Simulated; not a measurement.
# MgNH (triplet): PBE, r2SCAN, B97M-V, PBE0 over a scan of the angle Mg2–N1–H3, 6-31G

How well do these functionals follow the top wave-function level for MgNH (triplet) over a scan of the angle Mg2–N1–H3?

Program: an electronic-structure code, Gaussian basis. Level of theory: 6-31G, all electrons in the functionals. These are calculated values, not measurements.

The runs, in order: PBE, r2SCAN, B97M-V, PBE0, at 70.5°; 84.9°; 107.3°; 124.9°; 141.7°; 156.8°; 180.0°.

23 further runs of the same task are left out: 14 for a known fault of the program, 5 that didn't finish, 4 set aside as unsound or not needed.

**1. The geometry**

The geometry derives from a PBE0/def2-TZVP stationary point (not a proven minimum). One angle is set to the value named; bond lengths are kept.

3 atoms, charge 0, spin multiplicity 3.

Atoms are counted from 1 here; the program's logs count them from 0.

Bond lengths: N1–Mg2 1.882 Å, N1–H3 1.011 Å. Angles: Mg2–N1–H3 180.0°.

Coordinates:

| atom | x (Å) | y (Å) | z (Å) |
| --- | --- | --- | --- |
| N1 | 0.0000 | 0.0000 | 0.2902 |
| Mg2 | 0.0000 | 0.0000 | -1.5915 |
| H3 | 0.0000 | 0.0000 | 1.3012 |

No dispersion term is added; B97M-V holds VV10 nonlocal correlation.

The geometry shown and the zero of energy belong to the point 180.0°. The yardstick, FCI, and other wave-function levels (R restricted, U unrestricted, valence and pair active spaces) come from earlier runs.

**2. PBE, 70.5°**

File in.yaml:

```yaml
crystal:
  periodic: [false, false, false]
  atoms:
    - {symbol: N, position_ang: [-0.971043, 0.000000, 0.656350]}
    - {symbol: Mg, position_ang: [0.565632, 0.000000, -0.429664]}
    - {symbol: H, position_ang: [-0.145418, 0.000000, 1.239844]}
basis:
  gaussian: {orbitals: 6-31G}
magnetization: {spin_polarized: true, initial_magnetization: 2}
hamiltonian: {xc: {name: PBE}}
output: {orbitals: {seedname: orbitals}}
```

Command:

```
> dft run in.yaml --threads 1 --pin off --events-out ev --progress --plain --max-ram 2393MiB
```

What it wrote (excerpt; [...] marks lines left out):

```text
Functional definition: PBE
  name "PBE"
  cite "Perdew, Burke & Ernzerhof, Phys. Rev. Lett. 77, 3865 (1996) doi:10.1103/PhysRevLett.77.3865"
  parent pbe
[...]
297 factors; integrals over basis functions are off by at most 2.3e-4 eV
[...]
mean field -6940.94602703 eV, -255.0750617510 hartree, gradient 3.9e-5 eV, S^2 2.003314; 4 other end points of the search recorded, 0 dependent functions left out
reference -6940.94606736 eV, -255.0750632331 hartree; 11, 9 occupied and 13, 15 virtual orbitals, 297 factors
Total energy: -6940.94606736 eV, -255.0750632331 hartree
```

It took 1 s on 1 thread of Intel Xeon at 2.60GHz, shared host.

From the report: ⟨S²⟩ of the determinant 2.003 (pure triplet: 2.00).

**3. PBE, 84.9°**

File in.yaml:

```yaml
crystal:
  periodic: [false, false, false]
  atoms:
    - {symbol: N, position_ang: [-0.877374, 0.000000, 0.767573]}
    - {symbol: Mg, position_ang: [0.511070, 0.000000, -0.502474]}
    - {symbol: H, position_ang: [-0.131391, 0.000000, 1.449944]}
basis:
  gaussian: {orbitals: 6-31G}
magnetization: {spin_polarized: true, initial_magnetization: 2}
hamiltonian: {xc: {name: PBE}}
output: {orbitals: {seedname: orbitals}}
```

Launched as before.

What it wrote (excerpt; [...] marks lines left out):

```text
Functional definition: PBE
  name "PBE"
  cite "Perdew, Burke & Ernzerhof, Phys. Rev. Lett. 77, 3865 (1996) doi:10.1103/PhysRevLett.77.3865"
  parent pbe
[...]
297 factors; integrals over basis functions are off by at most 2.5e-4 eV
[...]
mean field -6941.37400791 eV, -255.0907897584 hartree, gradient 3.1e-5 eV, S^2 2.003456; 4 other end points of the search recorded, 0 dependent functions left out
reference -6941.37404869 eV, -255.0907912571 hartree; 11, 9 occupied and 13, 15 virtual orbitals, 297 factors
Total energy: -6941.37404869 eV, -255.0907912571 hartree
```

Wall time 1 s (1 thread of Intel Xeon at 2.60GHz, shared host).

From the report: ⟨S²⟩ of the determinant 2.003 (pure triplet: 2.00).

**4. PBE, 107.3°**

File in.yaml:

```yaml
crystal:
  periodic: [false, false, false]
  atoms:
    - {symbol: N, position_ang: [-0.704780, 0.000000, 0.915942]}
    - {symbol: Mg, position_ang: [0.410534, 0.000000, -0.599600]}
    - {symbol: H, position_ang: [-0.105544, 0.000000, 1.730213]}
basis:
  gaussian: {orbitals: 6-31G}
magnetization: {spin_polarized: true, initial_magnetization: 2}
hamiltonian: {xc: {name: PBE}}
output: {orbitals: {seedname: orbitals}}
```

The command is unchanged.

What it wrote (excerpt; [...] marks lines left out):

```text
Functional definition: PBE
  name "PBE"
  cite "Perdew, Burke & Ernzerhof, Phys. Rev. Lett. 77, 3865 (1996) doi:10.1103/PhysRevLett.77.3865"
  parent pbe
[...]
297 factors; integrals over basis functions are off by at most 2.9e-4 eV
[...]
mean field -6941.72533892 eV, -255.1037009349 hartree, gradient 3.2e-6 eV, S^2 2.004194; 4 other end points of the search recorded, 0 dependent functions left out
reference -6941.72537586 eV, -255.1037022925 hartree; 11, 9 occupied and 13, 15 virtual orbitals, 297 factors
Total energy: -6941.72537586 eV, -255.1037022925 hartree
```

Wall time 1.1 s (1 thread of Intel Xeon at 2.60GHz, shared host).

From the report: ⟨S²⟩ of the determinant 2.004 (pure triplet: 2.00).

**5. PBE, 124.9°**

File in.yaml:

```yaml
crystal:
  periodic: [false, false, false]
  atoms:
    - {symbol: N, position_ang: [-0.549971, 0.000000, 1.008282]}
    - {symbol: Mg, position_ang: [0.320358, 0.000000, -0.660048]}
    - {symbol: H, position_ang: [-0.082361, 0.000000, 1.904642]}
basis:
  gaussian: {orbitals: 6-31G}
magnetization: {spin_polarized: true, initial_magnetization: 2}
hamiltonian: {xc: {name: PBE}}
output: {orbitals: {seedname: orbitals}}
```

Launched as before.

What it wrote (excerpt; [...] marks lines left out):

```text
Functional definition: PBE
  name "PBE"
  cite "Perdew, Burke & Ernzerhof, Phys. Rev. Lett. 77, 3865 (1996) doi:10.1103/PhysRevLett.77.3865"
  parent pbe
[...]
297 factors; integrals over basis functions are off by at most 3.0e-4 eV
[...]
mean field -6941.85717699 eV, -255.1085458947 hartree, gradient 3.1e-6 eV, S^2 2.004254; 5 other end points of the search recorded, 0 dependent functions left out
reference -6941.85721293 eV, -255.1085472154 hartree; 11, 9 occupied and 13, 15 virtual orbitals, 297 factors
Total energy: -6941.85721293 eV, -255.1085472154 hartree
```

Run time: 1.5 s. Hardware: 1 thread of Intel Xeon at 2.60GHz, shared host.

From the report: ⟨S²⟩ of the determinant 2.004 (pure triplet: 2.00).

**6. PBE, 141.7°**

File in.yaml:

```yaml
crystal:
  periodic: [false, false, false]
  atoms:
    - {symbol: N, position_ang: [-0.316309, 0.000000, 0.274173]}
    - {symbol: Mg, position_ang: [0.300968, 0.000000, -1.503400]}
    - {symbol: H, position_ang: [0.015341, 0.000000, 1.229227]}
basis:
  gaussian: {orbitals: 6-31G}
magnetization: {spin_polarized: true, initial_magnetization: 2}
hamiltonian: {xc: {name: PBE}}
output: {orbitals: {seedname: orbitals}}
```

Launched as before.

What it wrote (excerpt; [...] marks lines left out):

```text
Functional definition: PBE
  name "PBE"
  cite "Perdew, Burke & Ernzerhof, Phys. Rev. Lett. 77, 3865 (1996) doi:10.1103/PhysRevLett.77.3865"
  parent pbe
[...]
296 factors; integrals over basis functions are off by at most 3.1e-4 eV
[...]
mean field -6941.90555553 eV, -255.1103237730 hartree, gradient 5.3e-6 eV, S^2 2.003432; 5 other end points of the search recorded, 0 dependent functions left out
reference -6941.90559141 eV, -255.1103250917 hartree; 11, 9 occupied and 13, 15 virtual orbitals, 296 factors
Total energy: -6941.90559141 eV, -255.1103250917 hartree
```

Run time: 1.5 s. Hardware: 1 thread of Intel Xeon at 2.60GHz, shared host.

From the report: ⟨S²⟩ of the determinant 2.003 (pure triplet: 2.00).

**7. PBE, 156.8°**

File in.yaml:

```yaml
crystal:
  periodic: [false, false, false]
  atoms:
    - {symbol: N, position_ang: [-0.193886, 0.000000, 0.284305]}
    - {symbol: Mg, position_ang: [0.184482, 0.000000, -1.558961]}
    - {symbol: H, position_ang: [0.009404, 0.000000, 1.274656]}
basis:
  gaussian: {orbitals: 6-31G}
magnetization: {spin_polarized: true, initial_magnetization: 2}
hamiltonian: {xc: {name: PBE}}
output: {orbitals: {seedname: orbitals}}
```

Launched as before.

What it wrote (excerpt; [...] marks lines left out):

```text
Functional definition: PBE
  name "PBE"
  cite "Perdew, Burke & Ernzerhof, Phys. Rev. Lett. 77, 3865 (1996) doi:10.1103/PhysRevLett.77.3865"
  parent pbe
[...]
296 factors; integrals over basis functions are off by at most 3.0e-4 eV
[...]
mean field -6941.90844547 eV, -255.1104299765 hartree, gradient 7.8e-7 eV, S^2 2.002237; 5 other end points of the search recorded, 0 dependent functions left out
reference -6941.90848111 eV, -255.1104312861 hartree; 11, 9 occupied and 13, 15 virtual orbitals, 296 factors
Total energy: -6941.90848111 eV, -255.1104312861 hartree
```

It took 1.5 s on 1 thread of Intel Xeon at 2.60GHz, shared host.

From the report: ⟨S²⟩ of the determinant 2.002 (pure triplet: 2.00).

**8. PBE, 180.0°**

File in.yaml:

```yaml
crystal:
  periodic: [false, false, false]
  atoms:
    - {symbol: N, position_ang: [0.000000, 0.000000, 0.290233]}
    - {symbol: Mg, position_ang: [0.000000, 0.000000, -1.591467]}
    - {symbol: H, position_ang: [0.000000, 0.000000, 1.301233]}
basis:
  gaussian: {orbitals: 6-31G}
magnetization: {spin_polarized: true, initial_magnetization: 2}
hamiltonian: {xc: {name: PBE}}
output: {orbitals: {seedname: orbitals}}
```

Same command.

What it wrote (excerpt; [...] marks lines left out):

```text
Functional definition: PBE
  name "PBE"
  cite "Perdew, Burke & Ernzerhof, Phys. Rev. Lett. 77, 3865 (1996) doi:10.1103/PhysRevLett.77.3865"
  parent pbe
[...]
296 factors; integrals over basis functions are off by at most 2.7e-4 eV
[...]
mean field -6941.89616318 eV, -255.1099786107 hartree, gradient 2.2e-5 eV, S^2 2.001252; 4 other end points of the search recorded, 0 dependent functions left out
reference -6941.89619806 eV, -255.1099798924 hartree; 11, 9 occupied and 13, 15 virtual orbitals, 296 factors
Total energy: -6941.89619806 eV, -255.1099798924 hartree
```

Wall time 1.3 s (1 thread of Intel Xeon at 2.60GHz, shared host).

From the report: ⟨S²⟩ of the determinant 2.001 (pure triplet: 2.00).

**9. r2SCAN, 70.5°**

File in.yaml:

```yaml
crystal:
  periodic: [false, false, false]
  atoms:
    - {symbol: N, position_ang: [-0.971043, 0.000000, 0.656350]}
    - {symbol: Mg, position_ang: [0.565632, 0.000000, -0.429664]}
    - {symbol: H, position_ang: [-0.145418, 0.000000, 1.239844]}
basis:
  gaussian: {orbitals: 6-31G}
magnetization: {spin_polarized: true, initial_magnetization: 2}
hamiltonian: {xc: {name: r2SCAN}}
output: {forces: true}
```

Same command.

What it wrote:

```text
Functional definition: r2SCAN
  name "r2SCAN"
  cite "Furness, Kaplan, Ning, Perdew & Sun, J. Phys. Chem. Lett. 11, 8208 (2020) doi:10.1021/acs.jpclett.0c02405"
  cite "Furness, Kaplan, Ning, Perdew & Sun, J. Phys. Chem. Lett. 11, 9248 (2020) doi:10.1021/acs.jpclett.0c03077"
  parent r2scan
  parameter k0 = 0.174
  parameter k1 = 0.065
  parameter a1 = 4.9479
  exchange = r2scan_x(k0 = k0, k1 = k1, a1 = a1)
  correlation = r2scan_c
297 factors; integrals over basis functions are off by at most 2.3e-4 eV
mean field evaluation 1: about -6939.1361 eV, gradient 3.1e1 eV
mean field evaluation 2: about -6872.0463 eV, gradient 8.2e1 eV
mean field evaluation 4: about -6944.3847 eV, gradient 4.8e0 eV
mean field evaluation 8: about -6944.5715 eV, gradient 4.1e-2 eV
mean field evaluation 16: about -6944.5716 eV, gradient 6.8e-6 eV
mean field -6944.57155490 eV, -255.2082974429 hartree, gradient 6.8e-6 eV, S^2 2.006506; 1 other end points of the search recorded, 0 dependent functions left out
the calculation of the forces begins
reference -6944.57157589 eV, -255.2082982142 hartree; 11, 9 occupied and 13, 15 virtual orbitals, 297 factors
Total energy: -6944.57157589 eV, -255.2082982142 hartree
Atom 0 at    -0.971043     0.000000     0.656350 Å, force    -3.205492     0.000000    -0.202069 eV/Å
Atom 1 at     0.565632     0.000000    -0.429664 Å, force     2.338721    -0.000000    -3.095368 eV/Å
Atom 2 at    -0.145418     0.000000     1.239844 Å, force     0.866770     0.000000     3.297438 eV/Å
Dipole moment:     0.504835     0.000000    -0.180806 e Å
```

It took 1.5 s on 1 thread of Intel Xeon at 2.60GHz, shared host.

From the report: ⟨S²⟩ of the determinant 2.007 (pure triplet: 2.00).

**10. r2SCAN, 84.9°**

File in.yaml:

```yaml
crystal:
  periodic: [false, false, false]
  atoms:
    - {symbol: N, position_ang: [-0.877374, 0.000000, 0.767573]}
    - {symbol: Mg, position_ang: [0.511070, 0.000000, -0.502474]}
    - {symbol: H, position_ang: [-0.131391, 0.000000, 1.449944]}
basis:
  gaussian: {orbitals: 6-31G}
magnetization: {spin_polarized: true, initial_magnetization: 2}
hamiltonian: {xc: {name: r2SCAN}}
output: {forces: true}
```

Same command.

What it wrote:

```text
Functional definition: r2SCAN
  name "r2SCAN"
  cite "Furness, Kaplan, Ning, Perdew & Sun, J. Phys. Chem. Lett. 11, 8208 (2020) doi:10.1021/acs.jpclett.0c02405"
  cite "Furness, Kaplan, Ning, Perdew & Sun, J. Phys. Chem. Lett. 11, 9248 (2020) doi:10.1021/acs.jpclett.0c03077"
  parent r2scan
  parameter k0 = 0.174
  parameter k1 = 0.065
  parameter a1 = 4.9479
  exchange = r2scan_x(k0 = k0, k1 = k1, a1 = a1)
  correlation = r2scan_c
297 factors; integrals over basis functions are off by at most 2.5e-4 eV
mean field evaluation 1: about -6939.7145 eV, gradient 3.1e1 eV
mean field evaluation 2: about -6876.0827 eV, gradient 8.1e1 eV
mean field evaluation 4: about -6944.8276 eV, gradient 4.6e0 eV
mean field evaluation 8: about -6945.0040 eV, gradient 4.2e-2 eV
mean field evaluation 16: about -6944.5603 eV, gradient 2.3e0 eV
mean field -6945.00406979 eV, -255.2241920721 hartree, gradient 3.5e-5 eV, S^2 2.006679; 1 other end points of the search recorded, 0 dependent functions left out
the calculation of the forces begins
reference -6945.00408986 eV, -255.2241928096 hartree; 11, 9 occupied and 13, 15 virtual orbitals, 297 factors
Total energy: -6945.00408986 eV, -255.2241928096 hartree
Atom 0 at    -0.877374     0.000000     0.767573 Å, force    -2.543614    -0.000000     0.120838 eV/Å
Atom 1 at     0.511070     0.000000    -0.502474 Å, force     1.792540     0.000000    -2.605536 eV/Å
Atom 2 at    -0.131391     0.000000     1.449944 Å, force     0.751074     0.000000     2.484698 eV/Å
Dipole moment:     0.454050    -0.000000    -0.152032 e Å
```

It took 1.5 s on 1 thread of Intel Xeon at 2.60GHz, shared host.

From the report: ⟨S²⟩ of the determinant 2.007 (pure triplet: 2.00).

**11. r2SCAN, 107.3°**

File in.yaml:

```yaml
crystal:
  periodic: [false, false, false]
  atoms:
    - {symbol: N, position_ang: [-0.704780, 0.000000, 0.915942]}
    - {symbol: Mg, position_ang: [0.410534, 0.000000, -0.599600]}
    - {symbol: H, position_ang: [-0.105544, 0.000000, 1.730213]}
basis:
  gaussian: {orbitals: 6-31G}
magnetization: {spin_polarized: true, initial_magnetization: 2}
hamiltonian: {xc: {name: r2SCAN}}
```

Launched as before.

What it wrote (excerpt; [...] marks lines left out):

```text
Functional definition: r2SCAN
  name "r2SCAN"
  cite "Furness, Kaplan, Ning, Perdew & Sun, J. Phys. Chem. Lett. 11, 8208 (2020) doi:10.1021/acs.jpclett.0c02405"
  cite "Furness, Kaplan, Ning, Perdew & Sun, J. Phys. Chem. Lett. 11, 9248 (2020) doi:10.1021/acs.jpclett.0c03077"
  parent r2scan
[...]
297 factors; integrals over basis functions are off by at most 2.9e-4 eV
[...]
mean field -6945.39391484 eV, -255.2385186135 hartree, gradient 9.0e-6 eV, S^2 2.007916; 4 other end points of the search recorded, 0 dependent functions left out
reference -6945.39393362 eV, -255.2385193033 hartree; 11, 9 occupied and 13, 15 virtual orbitals, 297 factors
Total energy: -6945.39393362 eV, -255.2385193033 hartree
```

Wall time 3.6 s (1 thread of Intel Xeon at 2.60GHz, shared host).

From the report: ⟨S²⟩ of the determinant 2.008 (pure triplet: 2.00).

**12. r2SCAN, 124.9°**

File in.yaml:

```yaml
crystal:
  periodic: [false, false, false]
  atoms:
    - {symbol: N, position_ang: [-0.549971, 0.000000, 1.008282]}
    - {symbol: Mg, position_ang: [0.320358, 0.000000, -0.660048]}
    - {symbol: H, position_ang: [-0.082361, 0.000000, 1.904642]}
basis:
  gaussian: {orbitals: 6-31G}
magnetization: {spin_polarized: true, initial_magnetization: 2}
hamiltonian: {xc: {name: r2SCAN}}
```

The command is unchanged.

What it wrote (excerpt; [...] marks lines left out):

```text
Functional definition: r2SCAN
  name "r2SCAN"
  cite "Furness, Kaplan, Ning, Perdew & Sun, J. Phys. Chem. Lett. 11, 8208 (2020) doi:10.1021/acs.jpclett.0c02405"
  cite "Furness, Kaplan, Ning, Perdew & Sun, J. Phys. Chem. Lett. 11, 9248 (2020) doi:10.1021/acs.jpclett.0c03077"
  parent r2scan
[...]
297 factors; integrals over basis functions are off by at most 3.0e-4 eV
[...]
mean field -6945.56489531 eV, -255.2448020298 hartree, gradient 9.9e-6 eV, S^2 2.007814; 4 other end points of the search recorded, 0 dependent functions left out
reference -6945.56491424 eV, -255.2448027255 hartree; 11, 9 occupied and 13, 15 virtual orbitals, 297 factors
Total energy: -6945.56491424 eV, -255.2448027255 hartree
```

It took 2.4 s on 1 thread of Intel Xeon at 2.60GHz, shared host.

From the report: ⟨S²⟩ of the determinant 2.008 (pure triplet: 2.00).

**13. r2SCAN, 141.7°**

File in.yaml:

```yaml
crystal:
  periodic: [false, false, false]
  atoms:
    - {symbol: N, position_ang: [-0.316309, 0.000000, 0.274173]}
    - {symbol: Mg, position_ang: [0.300968, 0.000000, -1.503400]}
    - {symbol: H, position_ang: [0.015341, 0.000000, 1.229227]}
basis:
  gaussian: {orbitals: 6-31G}
magnetization: {spin_polarized: true, initial_magnetization: 2}
hamiltonian: {xc: {name: r2SCAN}}
output: {forces: true}
```

The command is unchanged.

What it wrote:

```text
Functional definition: r2SCAN
  name "r2SCAN"
  cite "Furness, Kaplan, Ning, Perdew & Sun, J. Phys. Chem. Lett. 11, 8208 (2020) doi:10.1021/acs.jpclett.0c02405"
  cite "Furness, Kaplan, Ning, Perdew & Sun, J. Phys. Chem. Lett. 11, 9248 (2020) doi:10.1021/acs.jpclett.0c03077"
  parent r2scan
  parameter k0 = 0.174
  parameter k1 = 0.065
  parameter a1 = 4.9479
  exchange = r2scan_x(k0 = k0, k1 = k1, a1 = a1)
  correlation = r2scan_c
296 factors; integrals over basis functions are off by at most 3.1e-4 eV
mean field evaluation 1: about -6940.6265 eV, gradient 3.1e1 eV
mean field evaluation 2: about -6885.9665 eV, gradient 7.6e1 eV
mean field evaluation 4: about -6945.5550 eV, gradient 3.1e0 eV
mean field evaluation 8: about -6945.6506 eV, gradient 5.8e-2 eV
mean field evaluation 16: about -6945.6507 eV, gradient 4.9e-5 eV
mean field evaluation 32: about -6945.5477 eV, gradient 5.4e-1 eV
mean field -6945.65067297 eV, -255.2479543005 hartree, gradient 2.8e-6 eV, S^2 2.006134; 4 other end points of the search recorded, 0 dependent functions left out
the calculation of the forces begins
reference -6945.65069219 eV, -255.2479550070 hartree; 11, 9 occupied and 13, 15 virtual orbitals, 296 factors
Total energy: -6945.65069219 eV, -255.2479550070 hartree
Atom 0 at    -0.316309     0.000000     0.274173 Å, force    -0.272504     0.000000     0.294937 eV/Å
Atom 1 at     0.300968     0.000000    -1.503400 Å, force     0.233962    -0.000000    -0.984708 eV/Å
Atom 2 at     0.015341     0.000000     1.229227 Å, force     0.038542    -0.000000     0.689771 eV/Å
Dipole moment:     0.236222     0.000000    -0.077993 e Å
```

It took 3 s on 1 thread of Intel Xeon at 2.60GHz, shared host.

From the report: ⟨S²⟩ of the determinant 2.006 (pure triplet: 2.00).

**14. r2SCAN, 156.8°**

File in.yaml:

```yaml
crystal:
  periodic: [false, false, false]
  atoms:
    - {symbol: N, position_ang: [-0.193886, 0.000000, 0.284305]}
    - {symbol: Mg, position_ang: [0.184482, 0.000000, -1.558961]}
    - {symbol: H, position_ang: [0.009404, 0.000000, 1.274656]}
basis:
  gaussian: {orbitals: 6-31G}
magnetization: {spin_polarized: true, initial_magnetization: 2}
hamiltonian: {xc: {name: r2SCAN}}
```

Same command.

What it wrote (excerpt; [...] marks lines left out):

```text
Functional definition: r2SCAN
  name "r2SCAN"
  cite "Furness, Kaplan, Ning, Perdew & Sun, J. Phys. Chem. Lett. 11, 8208 (2020) doi:10.1021/acs.jpclett.0c02405"
  cite "Furness, Kaplan, Ning, Perdew & Sun, J. Phys. Chem. Lett. 11, 9248 (2020) doi:10.1021/acs.jpclett.0c03077"
  parent r2scan
[...]
296 factors; integrals over basis functions are off by at most 3.0e-4 eV
[...]
mean field -6945.68408388 eV, -255.2491821287 hartree, gradient 6.6e-6 eV, S^2 2.004134; 5 other end points of the search recorded, 0 dependent functions left out
reference -6945.68410319 eV, -255.2491828384 hartree; 11, 9 occupied and 13, 15 virtual orbitals, 296 factors
Total energy: -6945.68410319 eV, -255.2491828384 hartree
```

Run time: 4.4 s. Hardware: 1 thread of Intel Xeon at 2.60GHz, shared host.

From the report: ⟨S²⟩ of the determinant 2.004 (pure triplet: 2.00).

**15. r2SCAN, 180.0°**

File in.yaml:

```yaml
crystal:
  periodic: [false, false, false]
  atoms:
    - {symbol: N, position_ang: [0.000000, 0.000000, 0.290233]}
    - {symbol: Mg, position_ang: [0.000000, 0.000000, -1.591467]}
    - {symbol: H, position_ang: [0.000000, 0.000000, 1.301233]}
basis:
  gaussian: {orbitals: 6-31G}
magnetization: {spin_polarized: true, initial_magnetization: 2}
hamiltonian: {xc: {name: r2SCAN}}
output: {forces: true}
```

The command is unchanged.

What it wrote:

```text
Functional definition: r2SCAN
  name "r2SCAN"
  cite "Furness, Kaplan, Ning, Perdew & Sun, J. Phys. Chem. Lett. 11, 8208 (2020) doi:10.1021/acs.jpclett.0c02405"
  cite "Furness, Kaplan, Ning, Perdew & Sun, J. Phys. Chem. Lett. 11, 9248 (2020) doi:10.1021/acs.jpclett.0c03077"
  parent r2scan
  parameter k0 = 0.174
  parameter k1 = 0.065
  parameter a1 = 4.9479
  exchange = r2scan_x(k0 = k0, k1 = k1, a1 = a1)
  correlation = r2scan_c
296 factors; integrals over basis functions are off by at most 2.7e-4 eV
mean field evaluation 1: about -6940.6978 eV, gradient 3.1e1 eV
mean field evaluation 2: about -6887.2955 eV, gradient 7.5e1 eV
mean field evaluation 4: about -6945.6588 eV, gradient 1.9e0 eV
mean field evaluation 8: about -6945.6958 eV, gradient 5.2e-2 eV
mean field evaluation 16: about -6945.6959 eV, gradient 1.1e-5 eV
mean field evaluation 32: about -6943.4629 eV, gradient 2.2e0 eV
mean field -6945.69593515 eV, -255.2496176548 hartree, gradient 1.1e-5 eV, S^2 2.002720; 4 other end points of the search recorded, 0 dependent functions left out
the calculation of the forces begins
reference -6945.69595436 eV, -255.2496183608 hartree; 11, 9 occupied and 13, 15 virtual orbitals, 296 factors
Total energy: -6945.69595436 eV, -255.2496183608 hartree
Atom 0 at     0.000000     0.000000     0.290233 Å, force     0.000000     0.000000    -0.130743 eV/Å
Atom 1 at     0.000000     0.000000    -1.591467 Å, force    -0.000000    -0.000000    -0.163342 eV/Å
Atom 2 at     0.000000     0.000000     1.301233 Å, force    -0.000000    -0.000000     0.294085 eV/Å
Dipole moment:     0.000000     0.000000    -0.108492 e Å
```

Wall time 3 s (1 thread of Intel Xeon at 2.60GHz, shared host).

From the report: ⟨S²⟩ of the determinant 2.003 (pure triplet: 2.00).

(Part 1 of 3 ends here.)
